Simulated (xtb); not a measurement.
xtb input (GFN1-xTB):

```bash
xtb mol.xyz --gfn 1 --sp --chrg 0 --uhf 1
```
mol.xyz:
```
8

C     -0.05597168     1.17374823    -0.34374154
O     -0.24944197     0.11586462     0.47547716
C      0.18257024    -1.13520039    -0.03911133
H      0.70352290     1.10180967    -1.11412819
H     -0.33963666     2.12104925     0.08788748
H      0.00612759    -1.87648924     0.73690867
H     -0.38403480    -1.39909118    -0.93654013
H      1.24996536    -1.10548243    -0.28082782
```

Output:

```
-----------------------------------------------------------
     |                   =====================                   |
     |                           x T B                           |
     |                   =====================                   |
     |                         S. Grimme                         |
     |          Mulliken Center for Theoretical Chemistry        |
     |                    University of Bonn                     |
      -----------------------------------------------------------

   xtb is free software: you can redistribute it and/or modify it under
   the terms of the GNU Lesser General Public License as published by
   the Free Software Foundation, either version 3 of the License, or
   (at your option) any later version.

   xtb is distributed in the hope that it will be useful,
   but WITHOUT ANY WARRANTY; without even the implied warranty of
   MERCHANTABILITY or FITNESS FOR A PARTICULAR PURPOSE.  See the
   GNU Lesser General Public License for more details.

   Cite this work as:
   * C. Bannwarth, E. Caldeweyher, S. Ehlert, A. Hansen, P. Pracht,
     J. Seibert, S. Spicher, S. Grimme, WIREs Comput. Mol. Sci., 2020, 11,
     e01493. DOI: 10.1002/wcms.1493

   for GFN2-xTB:
   * C. Bannwarth, S. Ehlert and S. Grimme., J. Chem. Theory Comput., 2019,
     15, 1652-1671. DOI: 10.1021/acs.jctc.8b01176
   for GFN1-xTB:
   * S. Grimme, C. Bannwarth, P. Shushkov, J. Chem. Theory Comput., 2017,
     13, 1989-2009. DOI: 10.1021/acs.jctc.7b00118
   for GFN0-xTB:
   * P. Pracht, E. Caldeweyher, S. Ehlert, S. Grimme, ChemRxiv, 2019, preprint.
     DOI: 10.26434/chemrxiv.8326202.v1
   for GFN-FF:
   * S. Spicher and S. Grimme, Angew. Chem. Int. Ed., 2020, 59, 15665-15673.
     DOI: 10.1002/anie.202004239

   for ALPB and GBSA implicit solvation:
   * S. Ehlert, M. Stahn, S. Spicher, S. Grimme, J. Chem. Theory Comput.,
     2021, 17, 4250-4261. DOI: 10.1021/acs.jctc.1c00471

   for ddCOSMO and CPCM-X implicit solvation:
   * M. Stahn, S. Ehlert, S. Grimme, J. Phys. Chem. A,
     2023, XX, XXXX-XXXX. DOI: 10.1021/acs.jpca.3c04382

   for DFT-D4:
   * E. Caldeweyher, C. Bannwarth and S. Grimme, J. Chem. Phys., 2017,
     147, 034112. DOI: 10.1063/1.4993215
   * E. Caldeweyher, S. Ehlert, A. Hansen, H. Neugebauer, S. Spicher,
     C. Bannwarth and S. Grimme, J. Chem. Phys., 2019, 150, 154122.
     DOI: 10.1063/1.5090222
   * E. Caldeweyher, J.-M. Mewes, S. Ehlert and S. Grimme, Phys. Chem. Chem. Phys.
     2020, 22, 8499-8512. DOI: 10.1039/D0CP00502A

   for sTDA-xTB:
   * S. Grimme and C. Bannwarth, J. Chem. Phys., 2016, 145, 054103.
     DOI: 10.1063/1.4959605

   in the mass-spec context:
   * V. Asgeirsson, C. Bauer and S. Grimme, Chem. Sci., 2017, 8, 4879.
[...]
        14                         -0.0784645              -2.1351
        15                         -0.0532827              -1.4499
       ...                                ...                  ...
        22                          0.4308842              11.7250
      -------------------------------------------------------------
                  HL-Gap            0.1681897 Eh            4.5767 eV
             Fermi-level           -0.3124583 Eh           -8.5024 eV

 SCC (total)                   0 d,  0 h,  0 min,  0.005 sec
 SCC setup                      ...        0 min,  0.000 sec (  1.698%)
 Dispersion                     ...        0 min,  0.000 sec (  0.773%)
 classical contributions        ...        0 min,  0.000 sec (  0.466%)
 integral evaluation            ...        0 min,  0.001 sec ( 22.069%)
 iterations                     ...        0 min,  0.001 sec ( 30.827%)
 molecular gradient             ...        0 min,  0.002 sec ( 41.274%)
 printout                       ...        0 min,  0.000 sec (  2.650%)

         :::::::::::::::::::::::::::::::::::::::::::::::::::::
         ::                     SUMMARY                     ::
         :::::::::::::::::::::::::::::::::::::::::::::::::::::
         :: total energy             -11.534654975192 Eh    ::
         :: gradient norm              0.021144599892 Eh/a0 ::
         :: HOMO-LUMO gap              4.576673685209 eV    ::
         ::.................................................::
         :: SCC energy               -11.637850638899 Eh    ::
         :: -> electrostatic           0.028907386398 Eh    ::
         :: repulsion energy           0.104683303229 Eh    ::
         :: dispersion energy         -0.001487639523 Eh    ::
         :: halogen bond corr.         0.000000000000 Eh    ::
         :: add. restraining           0.000000000000 Eh    ::
         :: total charge              -0.000000000000 e     ::
         :::::::::::::::::::::::::::::::::::::::::::::::::::::

           -------------------------------------------------
          |                Property Printout                |
           -------------------------------------------------

    * Orbital Energies and Occupations

         #    Occupation            Energy/Eh            Energy/eV
      -------------------------------------------------------------
         1        2.0000           -0.7980791             -21.7168
         2        2.0000           -0.6866343             -18.6843
         3        2.0000           -0.6357558             -17.2998
         4        2.0000           -0.5968351             -16.2407
         5        2.0000           -0.5928574             -16.1325
         6        2.0000           -0.5666505             -15.4193
         7        2.0000           -0.5103530             -13.8874
         8        2.0000           -0.4988476             -13.5743
         9        2.0000           -0.4862538             -13.2316
        10        1.0000           -0.3105897              -8.4516 (HOMO)
        11                         -0.1424000              -3.8749 (LUMO)
        12                         -0.1062741              -2.8919
        13                         -0.0801944              -2.1822
        14                         -0.0784645              -2.1351
        15                         -0.0532827              -1.4499
        16                          0.0697489               1.8980
        17                          0.1953775               5.3165
Note: The following floating-point exceptions are signalling: IEEE_DENORMAL
normal termination of xtb
        18                          0.2554190               6.9503
        19                          0.2902611               7.8984
        20                          0.3101644               8.4400
        21                          0.3898704              10.6089
        22                          0.4308842              11.7250
      -------------------------------------------------------------
                  HL-Gap            0.1681897 Eh            4.5767 eV
             Fermi-level           -0.3124583 Eh           -8.5024 eV

  Mulliken/CM5 charges         n(s)   n(p)   n(d)
     1C     0.09686  0.02273   0.996  2.907  0.000
     2O    -0.38831 -0.49025   1.685  4.703  0.000
     3C     0.16873  0.04629   0.973  2.858  0.000
     4H     0.00716  0.06693   0.993  0.000  0.000
     5H     0.02671  0.08744   0.973  0.000  0.000
     6H     0.03725  0.09751   0.963  0.000  0.000
     7H     0.02614  0.08505   0.974  0.000  0.000
     8H     0.02548  0.08430   0.975  0.000  0.000

Wiberg/Mayer (AO) data.
largest (>0.10) Wiberg bond orders for each atom

 ---------------------------------------------------------------------------
     #   Z sym  total        # sym  WBO       # sym  WBO       # sym  WBO
 ---------------------------------------------------------------------------
     1   6 C    3.199 --     2 O    1.191     5 H    0.983     4 H    0.982
     2   8 O    2.189 --     1 C    1.191     3 C    0.940
     3   6 C    3.913 --     6 H    0.985     8 H    0.980     7 H    0.979
                             2 O    0.940
     4   1 H    1.007 --     1 C    0.982
     5   1 H    1.016 --     1 C    0.983
     6   1 H    1.016 --     3 C    0.985
     7   1 H    1.012 --     3 C    0.979
     8   1 H    1.011 --     3 C    0.980
 ---------------------------------------------------------------------------

Topologies differ in total number of bonds
Writing topology from bond orders to xtbtopo.mol

 dipole moment from electron density (au)
     X       Y       Z
   0.4241  -0.4010  -0.4740  total (Debye):    1.911

           -------------------------------------------------
          | TOTAL ENERGY              -11.534654975192 Eh   |
          | GRADIENT NORM               0.021144599892 Eh/α |
          | HOMO-LUMO GAP               4.576673685209 eV   |
           -------------------------------------------------

------------------------------------------------------------------------
------------------------------------------------------------------------
 total:
 SCF:
```
